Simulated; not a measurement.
Rock-salt NaCl, Born effective charge (magnitude)

Reference value: 1.1 e (measured, temperature not stated, not corrected to a static lattice, sources range from 1.10 to 1.12; as tabulated in arXiv:2311.05107).

```tsv
level (code)	value (e)	cell (Å³/atom)	difference (%)
LDA	1.07	20.39	-2.7
PBE	1.11	23.10	+0.9
PBEsol	1.09	21.97	-0.9
r²SCAN	1.08	22.04	-1.8
```

With a margin of 3.0 % (twice that across the reference) picked here for doubts on the reference and the settings, and for temperature and zero-point motion, these levels can't be ranked. Within 5 %: LDA, PBE, PBEsol, r²SCAN.

The measured value isn't corrected to a static lattice, so vibrations enter the comparison.  Each level is taken at its own relaxed cell. Cutoffs differ between the levels. The program's density-functional and Hartree–Fock values are scalar-relativistic unless marked +SOC, with PAW data made under PBE.

Differences are worked out from the printed values.

The program is a quantum-chemistry and plane-wave code.
